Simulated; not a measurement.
# B2+ (doublet): wave-function methods side by side at distance B1–B2 = 1.832 Å, cc-pVTZ

Aim: climb from Hartree-Fock through coupled cluster and multireference methods for B2+ (doublet) at one geometry and basis, and see what each rung misses.

Program: an electronic-structure code, Gaussian basis. Level of theory: cc-pVTZ, core rule «outside noble gas», up to 2 orbitals frozen. These are calculated values, not measurements.

To be run: UHF; CCSD(T) on ROHF; CCSD(T) on UHF; BCCD(T) on ROHF; CISD as a restricted active space (open shells left free, so some higher excitations enter); CCSDT(Q) on ROHF; CCSDT(Q) on UHF; CASSCF and MRCISD+Q, 3 electrons in 3 orbitals; CASSCF and NEVPT2, 3 electrons in 3 orbitals; CASSCF and MRCISD+Q, 5 electrons in 8 orbitals; CASSCF and NEVPT2, 5 electrons in 8 orbitals; Full CI; Full CI in the symmetry of the determinant.

16 further runs of the same task are left out: 13 that didn't finish, 3 set aside as unsound or not needed. Runs told in other sessions of the task aren't counted.

**1. The geometry**

The geometry derives from a PBE0/def2-TZVP stationary point (not a proven minimum). One bond is set to the value named and the two fragments are kept rigid.

2 atoms, charge 1, spin multiplicity 2.

Atoms are counted from 1 here; the program's logs count them from 0.

Bond lengths: B1–B2 1.832 Å.

In the tables R marks a restricted open-shell determinant and U an unrestricted one; 'pair' is the active space of 3 electrons in 3 orbitals; 'valence' is the active space of 5 electrons in 8 orbitals; energies count from the table's Hartree-Fock row.

**2. UHF**

Contents of in.yaml:

```yaml
crystal:
  periodic: [false, false, false]
  atoms:
    - {symbol: B, position_ang: [0.000000, 0.000000, 0.000000]}
    - {symbol: B, position_ang: [0.000000, 0.000000, 1.832000]}
basis:
  gaussian: {orbitals: cc-pVTZ}
total_charge: 1
magnetization: {spin_polarized: true, initial_magnetization: 1}
hamiltonian: {xc: hf}
output: {orbitals: {seedname: orbitals}}
```

Launch:

```sh
dft run in.yaml --threads 1 --pin off --events-out ev --progress --plain --max-ram 2393MiB
```

The program printed:

```text
Functional definition: HF
  name "HF"
  cite "Fock, Z. Phys. 61, 126 (1930) doi:10.1007/BF01340294"
  parent pbe
  exchange = exact_x
  correlation = 0
506 factors; their error is unknown
mean field evaluation 1: about -1327.2619 eV, gradient 3.9e0 eV
mean field evaluation 2: about -1327.3925 eV, gradient 1.3e0 eV
mean field evaluation 4: about -1327.4124 eV, gradient 2.0e-1 eV
mean field evaluation 8: about -1327.4239 eV, gradient 1.2e-3 eV
mean field evaluation 16: about -1327.4239 eV, gradient 6.0e-5 eV
mean field evaluation 32: about -1328.6963 eV, gradient 2.6e-5 eV
mean field evaluation 64: about -1327.4239 eV, gradient 3.5e-4 eV
mean field evaluation 96: about -1327.4239 eV, gradient 4.6e-4 eV
mean field evaluation 128: about -1328.4623 eV, gradient 1.2e0 eV
mean field evaluation 160: about -1328.6637 eV, gradient 1.1e-1 eV
mean field evaluation 192: about -1328.4196 eV, gradient 2.5e-5 eV
mean field evaluation 224: about -1328.6963 eV, gradient 2.6e-5 eV
mean field -1328.69633710 eV, -48.8286897659 hartree, gradient 2.6e-5 eV, S^2 1.617871; 12 other end points of the search recorded, 0 dependent functions left out
reference -1328.69633710 eV, -48.8286897659 hartree; 5, 4 occupied and 55, 56 virtual orbitals, 506 factors
Total energy: -1328.69633710 eV, -48.8286897659 hartree
```

Wall time 1.3 s (1 thread of Arm Neoverse V1, shared host).

From the report: ⟨S²⟩ of the determinant 1.618 (pure doublet: 0.75). The determinant of HF (⟨S²⟩ 1.62) is far from a pure spin state, so its energy mixes those of several spin states; that is harmless only where they are near-degenerate.

**3. CCSD(T) on ROHF**

Contents of in.yaml:

```yaml
crystal:
  periodic: [false, false, false]
  atoms:
    - {symbol: B, position_ang: [0.000000, 0.000000, 0.000000]}
    - {symbol: B, position_ang: [0.000000, 0.000000, 1.832000]}
basis:
  gaussian: {orbitals: cc-pVTZ}
total_charge: 1
magnetization: {spin_polarized: false, initial_magnetization: 1}
correlation: {method: ccsd_t, electrons: outside_noble_gas}
output: {forces: true}
```

The command is unchanged.

The program printed (excerpt; [...] marks lines left out):

```text
Functional definition: HF
  name "HF"
  cite "Fock, Z. Phys. 61, 126 (1930) doi:10.1007/BF01340294"
  parent pbe
[...]
363 factors; integrals over basis functions are off by at most 6.1e-4 eV
[...]
mean field -1328.08674871 eV, -48.8062878056 hartree, gradient 1.7e-6 eV, S^2 0.750000; 13 other end points of the search recorded, 0 dependent functions left out
[...]
determinant -1328.08674871 eV, -48.8062878056 hartree, with singles and doubles -1332.03980311 eV, -48.9515598751 hartree
determinant -1328.08304382 eV, -48.8061516535 hartree, with singles and doubles -1332.04923287 eV, -48.9519064127 hartree
determinant -1327.35642148 eV, -48.7794487748 hartree, with singles and doubles -1331.91047911 eV, -48.9468073060 hartree
determinant -1324.75846804 eV, -48.6839757469 hartree, with singles and doubles -1328.74146053 eV, -48.8303480211 hartree
[...]
determinant -1327.35642148 eV, -48.7794487748 hartree, with singles and doubles -1331.79075508 eV, -48.9424075290 hartree
unrestricted determinant -1328.69634044 eV, -48.8286898885 hartree, S^2 1.6179
2 core orbitals not correlated: weight in the atoms' cores, before any rotation towards them, 1.000 or more for the frozen orbitals, at most 0.000 for the correlated occupied ones
reference -1327.35642148 eV, -48.7794487748 hartree; 3, 2 occupied and 55, 56 virtual orbitals, 363 factors
second order -3.32848971 eV of doubles, -0.04197262 eV of singles
cycle   1  -4.43433427 eV  change   -6.7e-7 eV  update   3.1e-6
[...]
cycle   6  -4.43433289 eV  change    1.4e-8 eV  update   6.0e-7
perturbative correction -0.31900409 eV, -0.0117231840 hartree
[...]
Total energy: -1332.10975846 eV, -48.9541306869 hartree
Atom 0 at     0.000000     0.000000     0.000000 Å, force     0.000000    -0.000000     0.542104 eV/Å
Atom 1 at     0.000000     0.000000     1.832000 Å, force     0.000000     0.000000    -0.542104 eV/Å
Dipole moment:     0.000000    -0.000000     0.000000 e Å
```

It took 8.5 s on 1 thread of Arm Neoverse V1, shared host.

From the report: correlation -4.7533 eV; T1 0.043; largest double amplitude 0.28.

**4. CCSD(T) on UHF**

in.yaml, as its differences from that of step 3:

```diff
@@ -8,3 +8,3 @@
 total_charge: 1
-magnetization: {spin_polarized: false, initial_magnetization: 1}
+magnetization: {spin_polarized: true, initial_magnetization: 1}
 correlation: {method: ccsd_t, electrons: outside_noble_gas}
```

The command is unchanged.

The program printed (excerpt; [...] marks lines left out):

```text
Functional definition: HF
  name "HF"
  cite "Fock, Z. Phys. 61, 126 (1930) doi:10.1007/BF01340294"
  parent pbe
[...]
363 factors; integrals over basis functions are off by at most 6.1e-4 eV
[...]
mean field -1328.69634044 eV, -48.8286898885 hartree, gradient 1.9e-6 eV, S^2 1.617871; 25 other end points of the search recorded, 0 dependent functions left out
determinant -1328.69634044 eV, -48.8286898885 hartree, with singles and doubles -1331.62802184 eV, -48.9364271928 hartree
determinant -1328.66472257 eV, -48.8275279531 hartree, with singles and doubles -1331.88659472 eV, -48.9459295708 hartree
determinant -1328.41959290 eV, -48.8185196040 hartree, with singles and doubles -1332.06287372 eV, -48.9524077045 hartree
determinant -1327.41722225 eV, -48.7816831619 hartree, with singles and doubles -1330.40173884 eV, -48.8913621237 hartree
[...]
determinant -1328.41959290 eV, -48.8185196040 hartree, with singles and doubles -1331.97367873 eV, -48.9491298491 hartree
2 core orbitals not correlated: weight in the atoms' cores, before any rotation towards them, 1.000 or more for the frozen orbitals, at most 0.000 for the correlated occupied ones
reference -1328.41959290 eV, -48.8185196040 hartree; 3, 2 occupied and 55, 56 virtual orbitals, 363 factors
second order -2.44793032 eV of doubles, -0.00000000 eV of singles
cycle   1  -3.55408590 eV  change   -7.1e-8 eV  update   3.9e-6
[...]
cycle   6  -3.55408537 eV  change   -3.4e-7 eV  update   5.5e-7
perturbative correction -0.12284284 eV, -0.0045143912 hartree
[...]
Total energy: -1332.09652111 eV, -48.9536442233 hartree
Atom 0 at     0.000000     0.000000     0.000000 Å, force    -0.000000    -0.000000    -2.447368 eV/Å
Atom 1 at     0.000000     0.000000     1.832000 Å, force     0.000000     0.000000     2.447368 eV/Å
Dipole moment:     0.000000     0.000005    -0.000000 e Å
```

Run time: 17 s. Hardware: 1 thread of Arm Neoverse V1, shared host.

From the report: ⟨S²⟩ of the determinant 0.807 (pure doublet: 0.75); correlation -3.6769 eV; T1 0.025; largest double amplitude 0.11.

**5. BCCD(T) on ROHF**

Contents of in.yaml:

```yaml
crystal:
  periodic: [false, false, false]
  atoms:
    - {symbol: B, position_ang: [0.000000, 0.000000, 0.000000]}
    - {symbol: B, position_ang: [0.000000, 0.000000, 1.832000]}
basis:
  gaussian: {orbitals: cc-pVTZ}
total_charge: 1
magnetization: {spin_polarized: false, initial_magnetization: 1}
correlation: {method: bccd_t, electrons: outside_noble_gas}
```

Same command.

The program printed (excerpt; [...] marks lines left out):

```text
Functional definition: HF
  name "HF"
  cite "Fock, Z. Phys. 61, 126 (1930) doi:10.1007/BF01340294"
  parent pbe
[...]
363 factors; integrals over basis functions are off by at most 6.1e-4 eV
[...]
mean field -1328.08674871 eV, -48.8062878056 hartree, gradient 1.7e-6 eV, S^2 0.750000; 13 other end points of the search recorded, 0 dependent functions left out
[...]
determinant -1328.08674871 eV, -48.8062878056 hartree, with singles and doubles -1332.03980311 eV, -48.9515598751 hartree
determinant -1328.08304382 eV, -48.8061516535 hartree, with singles and doubles -1332.04923287 eV, -48.9519064127 hartree
determinant -1327.35642148 eV, -48.7794487748 hartree, with singles and doubles -1331.91047911 eV, -48.9468073060 hartree
determinant -1324.75846804 eV, -48.6839757469 hartree, with singles and doubles -1328.74146053 eV, -48.8303480211 hartree
determinant -1328.08674871 eV, -48.8062878056 hartree, with singles and doubles -1331.94967011 eV, -48.9482475487 hartree
determinant -1328.08304382 eV, -48.8061516535 hartree, with singles and doubles -1331.95261546 eV, -48.9483557883 hartree
determinant -1327.35642148 eV, -48.7794487748 hartree, with singles and doubles -1331.79075508 eV, -48.9424075290 hartree
unrestricted determinant -1328.69634044 eV, -48.8286898885 hartree, S^2 1.6179
2 core orbitals not correlated: weight in the atoms' cores, before any rotation towards them, 1.000 or more for the frozen orbitals, at most 0.000 for the correlated occupied ones
reference -1327.35642148 eV, -48.7794487748 hartree; 3, 2 occupied and 55, 56 virtual orbitals, 363 factors
second order -3.32848971 eV of doubles, -0.04197262 eV of singles
cycle   1  -4.38600816 eV  change    4.8e-2 eV  update   1.6e-2
[...]
cycle  11  -4.38724363 eV  change    1.1e-6 eV  update   3.1e-6
perturbative correction -0.35066950 eV, -0.0128868666 hartree
Total energy: -1332.09433461 eV, -48.9535638711 hartree
```

Wall time 9.5 s (1 thread of Arm Neoverse V1, shared host).

From the report: correlation -4.7379 eV; largest double amplitude 0.28.

**6. CISD as a restricted active space (open shells left free, so some higher excitations enter)**

in.yaml, as its differences from that of step 5:

```diff
@@ -9,2 +9,2 @@
 magnetization: {spin_polarized: false, initial_magnetization: 1}
-correlation: {method: bccd_t, electrons: outside_noble_gas}
+correlation: {active_space: {ras: {orbitals: [2, 1, 55], electrons: 5, max_holes: 2, max_particles: 2}, fixed_orbitals: true}}
```

Launched as before.

The program printed:

```text
Functional definition: HF
  name "HF"
  cite "Fock, Z. Phys. 61, 126 (1930) doi:10.1007/BF01340294"
  parent pbe
  exchange = exact_x
  correlation = 0
363 factors; integrals over basis functions are off by at most 6.1e-4 eV
mean field evaluation 1: about -1327.2577 eV, gradient 3.7e0 eV
mean field evaluation 2: about -1327.2591 eV, gradient 3.7e0 eV
mean field evaluation 4: about -1327.3560 eV, gradient 2.3e-1 eV
mean field evaluation 8: about -1327.3564 eV, gradient 1.0e-6 eV
mean field evaluation 16: about -1328.0831 eV, gradient 4.0e-2 eV
mean field evaluation 32: about -1327.3563 eV, gradient 9.7e-2 eV
mean field evaluation 64: about -1328.0857 eV, gradient 2.3e-1 eV
mean field evaluation 96: about -1327.3563 eV, gradient 1.0e-1 eV
mean field -1328.08674871 eV, -48.8062878056 hartree, gradient 1.7e-6 eV, S^2 0.750000; 11 other end points of the search recorded, 0 dependent functions left out
reference -1328.08674871 eV, -48.8062878056 hartree; 5, 4 occupied and 55, 56 virtual orbitals, 363 factors
state -1331.73418048 eV, -48.9403284509 hartree
Total energy: -1331.73418048 eV, -48.9403284509 hartree
```

It took 1.5 s on 1 thread of Arm Neoverse V1, shared host.

From the report: 9,594 determinants.

**7. CCSDT(Q) on ROHF**

in.yaml, as its differences from that of step 6:

```diff
@@ -9,2 +9,2 @@
 magnetization: {spin_polarized: false, initial_magnetization: 1}
-correlation: {active_space: {ras: {orbitals: [2, 1, 55], electrons: 5, max_holes: 2, max_particles: 2}, fixed_orbitals: true}}
+correlation: {method: ccsdt_q, electrons: outside_noble_gas}
```

Launched as before.

The program printed (excerpt; [...] marks lines left out):

```text
Functional definition: HF
  name "HF"
  cite "Fock, Z. Phys. 61, 126 (1930) doi:10.1007/BF01340294"
  parent pbe
[...]
701 factors; integrals over basis functions are off by at most 1.3e-7 eV
[...]
mean field -1328.08675046 eV, -48.8062878700 hartree, gradient 1.4e-6 eV, S^2 0.750000; 13 other end points of the search recorded, 0 dependent functions left out
[...]
determinant -1328.08675046 eV, -48.8062878700 hartree, with singles and doubles -1332.03982703 eV, -48.9515607542 hartree
determinant -1328.08304553 eV, -48.8061517162 hartree, with singles and doubles -1332.04925433 eV, -48.9519072011 hartree
determinant -1327.35642475 eV, -48.7794488952 hartree, with singles and doubles -1331.91050057 eV, -48.9468080945 hartree
determinant -1324.75846949 eV, -48.6839758000 hartree, with singles and doubles -1328.74146062 eV, -48.8303480246 hartree
determinant -1328.08675046 eV, -48.8062878700 hartree, with singles and doubles -1331.94968203 eV, -48.9482479866 hartree
determinant -1328.08304553 eV, -48.8061517162 hartree, with singles and doubles -1331.95262734 eV, -48.9483562247 hartree
determinant -1327.35642475 eV, -48.7794488952 hartree, with singles and doubles -1331.79076444 eV, -48.9424078731 hartree
unrestricted determinant -1328.69634595 eV, -48.8286900910 hartree, S^2 1.6179
2 core orbitals not correlated: weight in the atoms' cores, before any rotation towards them, 1.000 or more for the frozen orbitals, at most 0.000 for the correlated occupied ones
reference -1327.35642475 eV, -48.7794488952 hartree; 3, 2 occupied and 55, 56 virtual orbitals, 701 factors
second order -3.32850744 eV of doubles, -0.04197266 eV of singles
cycle   1  -3.91464063 eV  change   -5.4e-1 eV  update   1.2e-1
[...]
cycle  19  -4.81616822 eV  change   -6.3e-8 eV  update   2.2e-7
perturbative correction -0.01783830 eV, -0.0006555455 hartree
Total energy: -1332.19043128 eV, -48.9570953583 hartree
```

Wall time 34 s (1 thread of Arm Neoverse V1, shared host); peak memory 0.38 GiB.

From the report: correlation -4.8340 eV; T1 0.044; largest double amplitude 0.31.

**8. CCSDT(Q) on UHF**

in.yaml, as its differences from that of step 7:

```diff
@@ -8,3 +8,3 @@
 total_charge: 1
-magnetization: {spin_polarized: false, initial_magnetization: 1}
+magnetization: {spin_polarized: true, initial_magnetization: 1}
 correlation: {method: ccsdt_q, electrons: outside_noble_gas}
```

Launched as before.

The program printed (excerpt; [...] marks lines left out):

```text
Functional definition: HF
  name "HF"
  cite "Fock, Z. Phys. 61, 126 (1930) doi:10.1007/BF01340294"
  parent pbe
[...]
701 factors; integrals over basis functions are off by at most 1.3e-7 eV
[...]
mean field -1328.69634595 eV, -48.8286900910 hartree, gradient 3.0e-6 eV, S^2 1.617871; 26 other end points of the search recorded, 0 dependent functions left out
determinant -1328.69634595 eV, -48.8286900910 hartree, with singles and doubles -1331.62905147 eV, -48.9364650311 hartree
determinant -1328.66472697 eV, -48.8275281150 hartree, with singles and doubles -1331.88665899 eV, -48.9459319328 hartree
determinant -1328.66463442 eV, -48.8275247137 hartree, with singles and doubles -1331.88933837 eV, -48.9460303979 hartree
determinant -1328.41959499 eV, -48.8185196808 hartree, with singles and doubles -1332.06371905 eV, -48.9524387698 hartree
[...]
determinant -1328.69634595 eV, -48.8286900910 hartree, with singles and doubles -1331.68997154 eV, -48.9387038022 hartree
determinant -1328.66472697 eV, -48.8275281150 hartree, with singles and doubles -1331.92634672 eV, -48.9473904297 hartree
determinant -1328.66463442 eV, -48.8275247137 hartree, with singles and doubles -1331.92863996 eV, -48.9474747047 hartree
determinant -1328.41959499 eV, -48.8185196808 hartree, with singles and doubles -1331.97368995 eV, -48.9491302613 hartree
2 core orbitals not correlated: weight in the atoms' cores, before any rotation towards them, 1.000 or more for the frozen orbitals, at most 0.000 for the correlated occupied ones
reference -1328.41959499 eV, -48.8185196808 hartree; 3, 2 occupied and 55, 56 virtual orbitals, 701 factors
second order -2.44794891 eV of doubles, -0.00000000 eV of singles
cycle   1  -3.02647966 eV  change   -5.8e-1 eV  update   9.0e-2
[...]
cycle  18  -3.70786510 eV  change   -2.8e-7 eV  update   3.8e-7
perturbative correction -0.00606980 eV, -0.0002230611 hartree
Total energy: -1332.13352989 eV, -48.9550042711 hartree
```

It took 33 s on 1 thread of Arm Neoverse V1, shared host; peak memory 0.35 GiB.

From the report: ⟨S²⟩ of the determinant 0.807 (pure doublet: 0.75); correlation -3.7139 eV; T1 0.025; largest double amplitude 0.13.

**9. CASSCF and MRCISD+Q, 3 electrons in 3 orbitals**

Contents of in.yaml:

```yaml
crystal:
  periodic: [false, false, false]
  atoms:
    - {symbol: B, position_ang: [0.000000, 0.000000, 0.000000]}
    - {symbol: B, position_ang: [0.000000, 0.000000, 1.832000]}
basis:
  gaussian: {orbitals: cc-pVTZ}
total_charge: 1
magnetization: {spin_polarized: false, initial_magnetization: 1}
correlation: {method: fic_mrcisd_q, electrons: outside_noble_gas, active_space: {window: {electrons: 3, orbitals: 3}}}
```

Launched as before.

The program printed (excerpt; [...] marks lines left out):

```text
Functional definition: HF
  name "HF"
  cite "Fock, Z. Phys. 61, 126 (1930) doi:10.1007/BF01340294"
  parent pbe
[...]
363 factors; integrals over basis functions are off by at most 6.1e-4 eV
[...]
mean field -1328.08674871 eV, -48.8062878056 hartree, gradient 1.7e-6 eV, S^2 0.750000; 11 other end points of the search recorded, 0 dependent functions left out
reference -1328.08304382 eV, -48.8061516535 hartree; 5, 4 occupied and 55, 56 virtual orbitals, 363 factors
state -1328.83742120 eV, -48.8338745109 hartree
contracted CI cycle   1: correlation 0.00000000 eV, 0.0000000000 hartree, residual 1.17e1 eV
contracted CI cycle   2: correlation -2.63007641 eV, -0.0966535252 hartree, residual 2.87e0 eV
contracted CI cycle   3: correlation -2.83024565 eV, -0.1040096092 hartree, residual 1.21e0 eV
contracted CI cycle   4: correlation -2.86658894 eV, -0.1053452004 hartree, residual 5.30e-1 eV
[...]
contracted CI cycle   8: correlation -2.90406928 eV, -0.1067225777 hartree, residual 4.39e-2 eV
contracted CI cycle   9: correlation -2.90412106 eV, -0.1067244804 hartree, residual 2.46e-2 eV
contracted CI cycle  10: correlation -2.90413669 eV, -0.1067250549 hartree, residual 1.25e-2 eV
contracted CI cycle  11: correlation -2.90414059 eV, -0.1067251981 hartree, residual 6.14e-3 eV
contracted CI cycle  12: correlation -2.90414154 eV, -0.1067252332 hartree, residual 3.07e-3 eV
contracted CI cycle  13: correlation -2.90414179 eV, -0.1067252421 hartree, residual 1.56e-3 eV
contracted CI cycle  14: correlation -2.90414185 eV, -0.1067252446 hartree, residual 8.53e-4 eV
state -1328.82805281 eV, -48.8335302288 hartree; corrected -1332.06343817 eV, -48.9524284478 hartree
state -1328.82805281 eV, -48.8335302288 hartree; corrected -1332.06343817 eV, -48.9524284478 hartree
WARN: the results are in doubt because another end's mean lies 0.009 eV lower, and its corrected mean 0.030 eV higher
Total energy: -1332.06343817 eV, -48.9524284478 hartree
In doubt: another end's mean lies 0.009 eV lower, and its corrected mean 0.030 eV higher
```

Run time: 2.7 s. Hardware: 1 thread of Arm Neoverse V1, shared host.

From the report: 9 determinants; active occupations 1.84, 1.00, 0.16. Mind the lines of doubt at the end of the log.

**10. CASSCF and NEVPT2, 3 electrons in 3 orbitals**

in.yaml, as its differences from that of step 9:

```diff
@@ -9,2 +9,2 @@
 magnetization: {spin_polarized: false, initial_magnetization: 1}
-correlation: {method: fic_mrcisd_q, electrons: outside_noble_gas, active_space: {window: {electrons: 3, orbitals: 3}}}
+correlation: {method: sc_nevpt2, electrons: outside_noble_gas, active_space: {window: {electrons: 3, orbitals: 3}}}
```

The command is unchanged.

The program printed (excerpt; [...] marks lines left out):

```text
Functional definition: HF
  name "HF"
  cite "Fock, Z. Phys. 61, 126 (1930) doi:10.1007/BF01340294"
  parent pbe
[...]
363 factors; integrals over basis functions are off by at most 6.1e-4 eV
[...]
mean field -1328.08674871 eV, -48.8062878056 hartree, gradient 1.7e-6 eV, S^2 0.750000; 11 other end points of the search recorded, 0 dependent functions left out
reference -1328.08304382 eV, -48.8061516535 hartree; 5, 4 occupied and 55, 56 virtual orbitals, 363 factors
state -1328.83742120 eV, -48.8338745109 hartree
state -1328.83742120 eV, -48.8338745109 hartree; corrected -1331.01633636 eV, -48.9139481661 hartree
state -1328.82805281 eV, -48.8335302288 hartree
state -1328.82805281 eV, -48.8335302288 hartree; corrected -1330.91166602 eV, -48.9101016017 hartree
state -1328.83742120 eV, -48.8338745109 hartree; corrected -1331.01633636 eV, -48.9139481661 hartree
the orbitals are reached from a further start. From the first start the search ends at -1328.82796028 eV, -48.8335268283 hartree
Total energy: -1331.01633636 eV, -48.9139481661 hartree
```

Wall time 1.8 s (1 thread of Arm Neoverse V1, shared host).

From the report: 5 determinants; active occupations 1.62, 1.00, 0.38.

[end of part 1 of 2]
